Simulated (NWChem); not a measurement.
# SF2 (sulfur difluoride): B3LYP/6-31G(d) (Cartesian functions)

We compute energy and forces of SF2 (sulfur difluoride). 

The calculation is run with NWChem 7.3.0.

3 further runs of the same task are left out: 3 set aside as unsound or not needed.

**What was measured.**

From NIST CCCBDB, for the gas: dipole moment 1.05 D.

How close the calculation comes is told below.

## 1. The system as given

The species is SF2 (3 atoms), meant as a singlet with charge 0. SMILES: `FSF`. The shape is that of a PBE0-D4/def2-TZVP optimisation.

Bond lengths: F1–S2 1.590 Å, S2–F3 1.590 Å. Angles: F1–S2–F3 98.6°.

## 2. Energy and gradient at B3LYP/6-31G(d) (Cartesian functions)

run.py reads:

```python
from ase import Atoms
from ase.calculators.nwchem import NWChem

atoms = Atoms(['F', 'S', 'F'], positions=[
    [0.440140, 1.116450, 0.365400],
    [-0.601990, 0.126530, -0.315250],
    [0.161840, -1.242970, -0.050150],
])

calc = NWChem(
    label='f2s',
    theory='dft',
    memory='2200 mb',
    basis='6-31G*',
    dft={'xc': 'b3lyp', 'mult': '1', 'grid': 'xfine', 'convergence': 'energy 1e-08', 'iterations': '100', 'mulliken': None},
)
atoms.calc = calc

forces = atoms.get_forces()
e = atoms.get_potential_energy()
print(f"E = {e:.6f} eV")
print("forces (eV/A):")
for s, f in zip(atoms.symbols, forces):
    print(f"{s:2s} {f[0]:10.5f} {f[1]:10.5f} {f[2]:10.5f}")
print("dipole (e A):", atoms.get_dipole_moment().round(4))
```

Launch:

```
$ export ASE_NWCHEM_COMMAND="nwchem PREFIX.nwi > PREFIX.nwo"
$ python run.py
```

The program printed:

```text
E = -16266.871992 eV
forces (eV/A):
F     0.72963    0.84456    0.49345
S    -1.22960    0.25855   -0.64391
F     0.49998   -1.10311    0.15046
dipole (e A): [-0.2071  0.0435 -0.1084]
```

The calculator wrote f2s.nwi:

```
title "f2s"

permanent_dir f2s

scratch_dir f2s

start f2s

geometry units angstrom nocenter noautosym noautoz
  F  4.4013999999999998e-01 1.1164499999999999e+00 3.6540000000000000e-01
  S  -6.0199000000000003e-01 1.2653000000000000e-01 -3.1524999999999997e-01
  F  1.6184000000000001e-01 -1.2429699999999999e+00 -5.0150000000000000e-02
end

memory 2200 mb

basis noprint
   * library 6-31G*
end

dft
  xc b3lyp
  mult 1
  grid xfine
  convergence energy 1e-08
  iterations 100
  mulliken
end

task dft gradient
```

f2s.nwo:

```text
Northwest Computational Chemistry Package (NWChem) 7.3.0
             --------------------------------------------------------

           Job information
           ---------------

    nwchem branch   = 7.3.0
    use scalapack   = T
    input           = f2s.nwi
    prefix          = f2s.
    data base       = f2s/f2s.db
    status          = startup
    nproc           =        1

           Memory information
           ------------------

    heap     =     72089600 doubles =      550.0 Mbytes
    stack    =     72089597 doubles =      550.0 Mbytes
    global   =    144179200 doubles =     1100.0 Mbytes (distinct from heap & stack)
    total    =    288358397 doubles =     2200.0 Mbytes
    verify   = yes
    hardfail = no

           Directory information
           ---------------------

  0 permanent = f2s
  0 scratch   = f2s

[... 79 lines left out ...]
  convergence criterion.
[... 17 lines left out ...]
          Convergence on gradient requested:  5.00D-04
[... 25 lines left out ...]
          Convergence aids based upon iterative change in
[... 28 lines left out ...]
 1-e energy   =   -1054.477404
[... 41 lines left out ...]
         Total DFT energy =     -597.796524481436
[... 2 lines left out ...]
    Exchange-Corr. energy =      -46.646950754581
[... 407 lines left out ...]
          Convergence on energy requested:  1.00D-08
[... 23 lines left out ...]
          Spatial weights used:  Erf1
[... 4 lines left out ...]
          total energy or number of iterations.
[... 18 lines left out ...]
                            NWChem DFT Gradient Module
                            --------------------------

                                        f2s

  charge          =   0.00
  wavefunction    = closed shell

                         DFT ENERGY GRADIENTS

    atom               coordinates                        gradient
                 x          y          z           x          y          z
   1 F       0.831744   2.109785   0.690506   -0.014189  -0.016424  -0.009596
   2 S      -1.137596   0.239107  -0.595736    0.023912  -0.005028   0.012522
   3 F       0.305833  -2.348873  -0.094770   -0.009723   0.021452  -0.002926

                 ----------------------------------------
                 |  Time  |  1-e(secs)   |  2-e(secs)   |
                 ----------------------------------------
                 |  CPU   |       0.00   |       0.54   |
                 ----------------------------------------
                 |  WALL  |       0.00   |       0.54   |
                 ----------------------------------------

 Task  times  cpu:        5.2s     wall:        5.2s
 Total times  cpu:        5.2s     wall:        5.2s
```

Wall time 6.6 s (1 thread of Intel Xeon Platinum 8488C (Sapphire Rapids), shared host); peak memory 0.12 GiB.

## 3. Summary of results

At B3LYP/6-31G* (Cartesian functions):

| quantity | value |
| --- | --- |
| total energy | -597.79652 Eh |
| dipole moment | 1.14 D |
| HOMO energy | -6.60 eV |
| LUMO energy | -1.49 eV |
| HOMO–LUMO gap | 5.11 eV |
| largest force on an atom | 1.412 eV/Å |

What this shows: The largest force is 1.41 eV/Å: the shape isn't a stationary point for this species at this level. The measured dipole moment is 1.05 D (NIST CCCBDB); the computed value is 0.09 D (9 %) too high.
